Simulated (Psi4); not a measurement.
CH₆Si, triplet, at the geometry of the source list (a higher spin typed on purpose: for a closed-shell molecule this is an excited state); TPSS/6-31G in Psi4.

Here is a job for Psi4.
```
memory 2 GB

molecule {
0 3
  Si   -0.90600000    0.10350000   -0.02030000
  C     0.97630000   -0.11150000    0.02190000
  H    -1.47950000   -0.79850000   -1.02150000
  H    -1.23290000    1.48800000   -0.36840000
  H    -1.46450000   -0.21230000    1.29620000
  H     1.25200000   -1.13100000    0.27800000
  H     1.43280000    0.54590000    0.75700000
  H     1.42180000    0.11590000   -0.94280000
}

set basis 6-31g
set reference uks

energy('tpss')
print_variables()
```

It wrote (shortened):

```
   => Loading Basis Set <=

    Name: 6-31G
    Role: ORBITAL
    Keyword: BASIS

         ---------------------------------------------------------
                                   SCF
               by Justin Turney, Rob Parrish, Andy Simmonett
                          and Daniel G. A. Smith
                              UKS Reference
         ---------------------------------------------------------

  ==> Geometry <==

    Molecular point group: c1
    Full point group: C1

    Geometry (in Angstrom), charge = 0, multiplicity = 3:

       Center              X                  Y                   Z               Mass
    ------------   -----------------  -----------------  -----------------  -----------------
         SI          -0.608277458695     0.069481255646    -0.013637298637    27.976926534650
         C            1.274022541305    -0.145518744354     0.028562701363    12.000000000000
         H           -1.181777458695    -0.832518744354    -1.014837298637     1.007825032230
         H           -0.935177458695     1.453981255646    -0.361737298637     1.007825032230
         H           -1.166777458695    -0.246318744354     1.302862701363     1.007825032230
         H            1.549722541305    -1.165018744354     0.284662701363     1.007825032230
         H            1.730522541305     0.511881255646     0.763662701363     1.007825032230
         H            1.719522541305     0.081881255646    -0.936137298637     1.007825032230

  Running in c1 symmetry.

  Rotational constants: A =      1.90300  B =      0.35986  C =      0.35985 [cm^-1]
  Rotational constants: A =  57050.56368  B =  10788.20834  C =  10788.14540 [MHz]
  Nuclear repulsion =   62.776689929838028

  Charge       = 0
  Multiplicity = 3
  Electrons    = 26
  Nalpha       = 14
  Nbeta        = 12

  ==> Algorithm <==

  SCF Algorithm Type is DF.
  DIIS enabled.
  MOM disabled.
  Fractional occupation disabled.
  Guess Type is SAD.
  Energy threshold   = 1.00e-06
  Density threshold  = 1.00e-06
  Integral threshold = 1.00e-12

  ==> Primary Basis <==

  Basis Set: 6-31G
    Blend: 6-31G
    Number of shells: 24
    Number of basis functions: 34
    Number of Cartesian functions: 34
    Spherical Harmonics?: false
    Max angular momentum: 1

  ==> DFT Potential <==

   => LibXC <=

    Version 7.1.2
    S. Lehtola, C. Steigemann, M. J. T. Oliveira, and M. A. L. Marques,  SoftwareX 7, 1–5 (2018) (10.1016/j.softx.2017.11.002)

   => Composite Functional: TPSS <=

[...]
      Ntotal   =   25.9999557760 ; deviation = -4.422e-05

   @Spin Contamination Metric:   1.738748323E-03
   @S^2 Expected:                2.000000000E+00
   @S^2 Observed:                2.001738748E+00
   @S   Expected:                1.000000000E+00
   @S   Observed:                1.000000000E+00

    Orbital Energies [Eh]
    ---------------------

    Alpha Occupied:

[...]
    Alpha Virtual:

[...]
    Beta Occupied:

[...]
    Beta Virtual:

[...]
      34A      1.107395

    Final Occupation by Irrep:
              A
    DOCC [    12 ]
    SOCC [     2 ]
    NA   [    14 ]
    NB   [    12 ]

  @DF-UKS Final Energy:  -330.87515712789076

   => Energetics <=

    Nuclear Repulsion Energy =             62.7766899298380281
    One-Electron Energy =                -578.9021501736349364
    Two-Electron Energy =                 213.7779608054802907
    DFT Exchange-Correlation Energy =     -28.5276576895741769
    Empirical Dispersion Energy =           0.0000000000000000
    VV10 Nonlocal Energy =                  0.0000000000000000
    Total Energy =                       -330.8751571278907591

  UHF NO Occupations:
  HONO-2 :   12  A 1.9996789
  HONO-1 :   13  A 1.0000000
  HONO-0 :   14  A 1.0000000
  LUNO+0 :   15  A 0.0003211
  LUNO+1 :   16  A 0.0001768
  LUNO+2 :   17  A 0.0001767
  LUNO+3 :   18  A 0.0001670

Computation Completed

Properties will be evaluated at   0.000000,   0.000000,   0.000000 [a0]

Properties computed using the SCF density matrix

 Multipole Moments:

 ------------------------------------------------------------------------------------
     Multipole            Electronic (a.u.)      Nuclear  (a.u.)        Total (a.u.)
 ------------------------------------------------------------------------------------

 L = 1.  Multiply by 2.5417464519 to convert [e a0] to [Debye]
 Dipole X            :         -0.3089813            1.5954695            1.2864881
 Dipole Y            :          0.0355835           -0.1823347           -0.1467512
 Dipole Z            :         -0.0070650            0.0357730            0.0287080
 Magnitude           :                                                    1.2951493

 ------------------------------------------------------------------------------------

  Variable Map:
  ----------------------------------------------------------------------------
[...]
  Array Variable Map:
  ----------------------------------------------------------------------------
[...]
[...]
```
